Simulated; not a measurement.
A calculation on zinc-blende AgI (metastable phase) returned lattice constant a 6.817 Å, bulk modulus 20.6 GPa.

For reference: lattice constant a 6.499 Å (measured, temperature not stated, no zero-point or thermal correction; as tabulated in Jana et al. (2018), arXiv:1803.03840).

Task: Which level of theory produced these numbers?
A) BLYP
B) PBEsol+SOC
C) PBEsol
D) revPBE

Result: A, BLYP

The others give: PBEsol+SOC 6.451 Å, 34.1 GPa; revPBE 6.747 Å, 20.8 GPa; PBEsol 6.450 Å, 34.3 GPa.

Unless a cell is named, each level is at its own relaxed cell (BLYP 39.60, PBEsol 33.54, PBEsol+SOC 33.55, revPBE 38.39 Å³/atom).

Caveats: revPBE and BLYP give a cell volume over a tenth larger than the measured one; this is the functionals' own overestimate, as PBEsol comes close to the measured cell in the same phase. The program's density-functional and Hartree–Fock values are scalar-relativistic unless marked +SOC, with PAW data made under PBE.
